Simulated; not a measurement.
# H₂Cl+ (singlet): one geometry, many settings at distance Cl1–H2 = 1.561 Å

What do other methods and options give for H₂Cl+ (singlet) at this geometry, and how long do they take?

Method: the settings change from run to run; program: unnamed code, Gaussian basis.

14 further runs of the same task are left out: 9 that didn't finish, 5 set aside as unsound or not needed. Runs told in other sessions of the task aren't counted.

### 1 The system

The geometry derives from a PBE0/def2-TZVP stationary point (not a proven minimum). One bond is set to the value named and the two fragments are kept rigid.

3 atoms, charge 1, spin multiplicity 1.

Atoms are counted from 1 here; the program's logs count them from 0.

Bond lengths: Cl1–H2 1.561 Å, Cl1–H3 1.310 Å. Angles: H2–Cl1–H3 94.6°.

### 2 MRCISD+Q(4,2)/6-31G

in.yaml

```yaml
crystal:
  periodic: [false, false, false]
  atoms:
    - {symbol: Cl, position_ang: [0.000000, -0.052400, 0.004955]}
    - {symbol: H, position_ang: [0.000000, 1.006586, -1.141898]}
    - {symbol: H, position_ang: [0.000000, 0.836501, 0.967611]}
basis:
  gaussian: {orbitals: 6-31G}
total_charge: 1
correlation: {method: fic_mrcisd_q, electrons: valence, active_space: {window: {electrons: 4, orbitals: 2}}}
```

Run with:

```bash
> dft run in.yaml --threads 1 --pin off --events-out ev --progress --plain --max-ram 2393MiB
```

Output:

```text
Functional definition: HF
  name "HF"
  cite "Fock, Z. Phys. 61, 126 (1930) doi:10.1007/BF01340294"
  parent pbe
  exchange = exact_x
  correlation = 0
204 factors; integrals over basis functions are off by at most 3.5e-4 eV
mean field evaluation 1: about -12521.3335 eV, gradient 1.9e1 eV
mean field evaluation 2: about -12521.3344 eV, gradient 1.9e1 eV
mean field evaluation 4: about -12522.7250 eV, gradient 7.4e-1 eV
mean field evaluation 8: about -12522.7288 eV, gradient 1.1e-6 eV
mean field -12522.72877307 eV, -460.2017941997 hartree, gradient 1.6e-6 eV, S^2 0.000000; 0 other end points of the search recorded, 0 dependent functions left out
reference -12522.72877307 eV, -460.2017941997 hartree; 9, 9 occupied and 8, 8 virtual orbitals, 204 factors
state -12522.72877307 eV, -460.2017941997 hartree
contracted CI cycle   1: correlation 0.00000000 eV, 0.0000000000 hartree, residual 1.01e1 eV
contracted CI cycle   2: correlation -1.84573292 eV, -0.0678294338 hartree, residual 1.95e0 eV
contracted CI cycle   3: correlation -1.95353707 eV, -0.0717911632 hartree, residual 5.80e-1 eV
contracted CI cycle   4: correlation -1.96221178 eV, -0.0721099529 hartree, residual 1.74e-1 eV
contracted CI cycle   5: correlation -1.96306049 eV, -0.0721411423 hartree, residual 5.17e-2 eV
contracted CI cycle   6: correlation -1.96311559 eV, -0.0721431673 hartree, residual 1.38e-2 eV
contracted CI cycle   7: correlation -1.96311986 eV, -0.0721433240 hartree, residual 3.64e-3 eV
contracted CI cycle   8: correlation -1.96312014 eV, -0.0721433345 hartree, residual 8.91e-4 eV
state -12522.72877307 eV, -460.2017941997 hartree; corrected -12524.78443218 eV, -460.2773382789 hartree
WARN: 2 active orbitals are nearly empty or full. The corrections depend on them more than the energy does, and are more stable in an active space without them
Total energy: -12524.78443218 eV, -460.2773382789 hartree
```

Wall time 0.24 s (1 thread of INTEL XEON PLATINUM 8581C at 2.10GHz, shared host).

From the report: 1 determinant; active occupations 2.00, 2.00. The report marks this result as in doubt.

### 3 NEVPT2(2,7)/6-31G

in.yaml: that of step 2 with these lines changed.

```diff
@@ -9,2 +9,4 @@
 total_charge: 1
-correlation: {method: fic_mrcisd_q, electrons: valence, active_space: {window: {electrons: 4, orbitals: 2}}}
+correlation: {method: sc_nevpt2, electrons: valence, active_space: {window: {electrons: 2, orbitals: 7}, states: [{multiplicity: 1, weights: [1, 1]}]}}
+scf: {lower_state_search: off}
+output: {forces: true}
```

Same command.

Output, shortened:

```text
Functional definition: HF
  name "HF"
  cite "Fock, Z. Phys. 61, 126 (1930) doi:10.1007/BF01340294"
  parent pbe
[...]
326 factors; integrals over basis functions are off by at most 1.5e-7 eV
[...]
mean field -12522.72881943 eV, -460.2017959036 hartree, gradient 1.6e-6 eV, S^2 0.000000; 0 other end points of the search recorded, 0 dependent functions left out
reference -12522.72881943 eV, -460.2017959036 hartree; 9, 9 occupied and 8, 8 virtual orbitals, 326 factors
state -12522.48531578 eV, -460.1928473094 hartree
state -12516.18185222 eV, -459.9611992963 hartree
state -12522.48531578 eV, -460.1928473094 hartree; corrected -12523.99658091 eV, -460.2483852788 hartree
state -12516.18185222 eV, -459.9611992963 hartree; corrected -12517.66110963 eV, -460.0155610036 hartree
WARN: 1 active orbitals are nearly empty or full. The corrections depend on them more than the energy does, and are more stable in an active space without them
[...]
Total energy: -12520.82884527 eV, -460.1319731412 hartree
Atom 0 at     0.000000    -0.052400     0.004955 Å, force     0.000000    -1.635035     0.884311 eV/Å
Atom 1 at     0.000000     1.006586    -1.141898 Å, force    -0.000000     1.240329    -1.507749 eV/Å
Atom 2 at     0.000000     0.836501     0.967611 Å, force    -0.000000     0.394705     0.623438 eV/Å
Dipole moment:    -0.000000     0.443169     0.184973 e Å
Checks for a lower state left out: stability, starts, cluster_reference, orbital_swaps, neighbouring_geometries, increment
```

Run time: 0.48 s. Hardware: 1 thread of INTEL XEON PLATINUM 8581C at 2.10GHz, shared host.

From the report: 29 determinants; active occupations (of the averaged states) 1.50, 0.50, 0.00, 0.00, 0.00, 0.00, 0.00. The report marks this result as in doubt.

### 4 BCCD on RHF/6-31G

in.yaml

```yaml
crystal:
  periodic: [false, false, false]
  atoms:
    - {symbol: Cl, position_ang: [0.000000, -0.052400, 0.004955]}
    - {symbol: H, position_ang: [0.000000, 1.006586, -1.141898]}
    - {symbol: H, position_ang: [0.000000, 0.836501, 0.967611]}
basis:
  gaussian: {orbitals: 6-31G}
total_charge: 1
magnetization: {spin_polarized: false}
correlation: {method: bccd, electrons: outside_noble_gas, diis_vectors: 12}
```

Same command.

Output, shortened:

```text
Functional definition: HF
  name "HF"
  cite "Fock, Z. Phys. 61, 126 (1930) doi:10.1007/BF01340294"
  parent pbe
[...]
204 factors; integrals over basis functions are off by at most 3.5e-4 eV
[...]
mean field -12522.72877307 eV, -460.2017941997 hartree, gradient 1.6e-6 eV, S^2 0.000000; 0 other end points of the search recorded, 0 dependent functions left out
5 core orbitals not correlated: weight in the atoms' cores, before any rotation towards them, 1.000 or more for the frozen orbitals, at most 0.000 for the correlated occupied ones
reference -12522.72877307 eV, -460.2017941997 hartree; 4, 4 occupied and 8, 8 virtual orbitals, 204 factors
second order -1.63075491 eV of doubles, -0.00000000 eV of singles
cycle   1  -1.87849306 eV  change   -2.5e-1 eV  update   4.8e-2
[...]
cycle   8  -2.01879664 eV  change   -5.4e-6 eV  update   4.8e-6
Total energy: -12524.74756970 eV, -460.2759836078 hartree
```

Wall time 0.18 s (1 thread of INTEL XEON PLATINUM 8581C at 2.10GHz, shared host).

From the report: correlation -2.0188 eV; largest double amplitude 0.10.

### 5 BCCD(T) on RHF/6-31G

in.yaml: that of step 4 with these lines changed.

```diff
@@ -10,2 +10,4 @@
 magnetization: {spin_polarized: false}
-correlation: {method: bccd, electrons: outside_noble_gas, diis_vectors: 12}
+hamiltonian: {pseudopotentials: {relativity: scalar}}
+correlation: {method: bccd_t, electrons: outside_noble_gas}
+scf: {omitted_lower_state_checks: [cluster_reference]}
```

Same command.

Output, shortened:

```text
Functional definition: HF
  name "HF"
  cite "Fock, Z. Phys. 61, 126 (1930) doi:10.1007/BF01340294"
  parent pbe
[...]
204 factors; integrals over basis functions are off by at most 3.5e-4 eV
[...]
mean field -12556.72372717 eV, -461.4510857203 hartree, gradient 1.6e-6 eV, S^2 0.000000; 0 other end points of the search recorded, 0 dependent functions left out
5 core orbitals not correlated: weight in the atoms' cores, before any rotation towards them, 1.000 or more for the frozen orbitals, at most 0.000 for the correlated occupied ones
reference -12556.72372717 eV, -461.4510857203 hartree; 4, 4 occupied and 8, 8 virtual orbitals, 204 factors
second order -1.62671464 eV of doubles, -0.00000000 eV of singles
cycle   1  -1.87465648 eV  change   -2.5e-1 eV  update   4.9e-2
[...]
cycle   8  -2.01547335 eV  change   -6.0e-6 eV  update   4.8e-6
perturbative correction -0.02064883 eV, -0.0007588306 hartree
Total energy: -12558.75984935 eV, -461.5259118304 hartree
Relativity: scalar
Checks for a lower state left out: cluster_reference
```

It took 0.18 s on 1 thread of INTEL XEON PLATINUM 8581C at 2.10GHz, shared host.

From the report: correlation -2.0361 eV; largest double amplitude 0.10.

### 6 CCSD(T) on UHF/def2-TZVP

in.yaml

```yaml
crystal:
  periodic: [false, false, false]
  atoms:
    - {symbol: Cl, position_ang: [0.000000, -0.052400, 0.004955]}
    - {symbol: H, position_ang: [0.000000, 1.006586, -1.141898]}
    - {symbol: H, position_ang: [0.000000, 0.836501, 0.967611]}
basis:
  gaussian: {orbitals: def2-TZVP}
total_charge: 1
magnetization: {spin_polarized: true, initial_magnetization: 0}
correlation: {method: ccsd_t, electrons: all}
scf: {omitted_lower_state_checks: [cluster_reference]}
```

Launched as before.

Output, shortened:

```text
Functional definition: HF
  name "HF"
  cite "Fock, Z. Phys. 61, 126 (1930) doi:10.1007/BF01340294"
  parent pbe
[...]
318 factors; integrals over basis functions are off by at most 6.0e-4 eV
[...]
mean field -12525.17046940 eV, -460.2915248849 hartree, gradient 4.6e-6 eV, S^2 0.000000; 0 other end points of the search recorded, 0 dependent functions left out
reference -12525.17046940 eV, -460.2915248849 hartree; 9, 9 occupied and 40, 40 virtual orbitals, 318 factors
second order -8.13925714 eV of doubles, -0.00000000 eV of singles
cycle   1  -8.56321808 eV  change   -4.2e-1 eV  update   4.5e-2
[...]
cycle   8  -8.75680007 eV  change   -5.6e-6 eV  update   9.8e-6
perturbative correction -0.24807456 eV, -0.0091165718 hartree
Total energy: -12534.17534402 eV, -460.6224479237 hartree
Checks for a lower state left out: cluster_reference
```

Wall time 1.4 s (1 thread of INTEL XEON PLATINUM 8581C at 2.10GHz, shared host).

From the report: ⟨S²⟩ of the determinant 0.000 (pure singlet: 0.00); correlation -9.0049 eV; T1 0.005; largest double amplitude 0.08.

### 7 All runs side by side

Where basis and cores are those of an earlier FCI/6-31G run (-12524.7731 eV), and the records show the same count of frozen orbitals and kind of state, the miss against it is given; a blank cell means that this couldn't be shown. † marks a result that the program doubts.

| level | correlated | functions | energy (eV) | from FCI (meV) | time |
| --- | --- | --- | --- | --- | --- |
| MRCISD+Q(4,2)/6-31G † | valence | 17 | -12524.7844 |  | 0.24 s |
| NEVPT2(2,7)/6-31G (mean of several states) † | valence | 17 | -12520.8288 |  | 0.48 s |
| BCCD on RHF/6-31G | outside noble gas | 17 | -12524.7476 | 25.5 | 0.18 s |
| BCCD(T) on RHF/6-31G (relativity set) | outside noble gas | 17 | -12558.7598 |  | 0.18 s |
| CCSD(T) on UHF/def2-TZVP | all | 49 | -12534.1753 |  | 1.4 s |

### 8 What came out

| quantity | value |
| --- | --- |
| runs | 5 |
| quickest | BCCD on RHF/6-31G, 0.18 s |
| slowest | CCSD(T) on UHF/def2-TZVP, 1.4 s |

**Reading.** Total energies in different bases, with other cores or another treatment of relativity can't be set against each other. CCSD(T) on UHF/def2-TZVP took 8 times as long as BCCD on RHF/6-31G; the jobs differ in more than the method.

Hardware used for the timed runs behind this: one thread of Intel Xeon Platinum 8581C. The machines were shared with other jobs. The program was a development build.
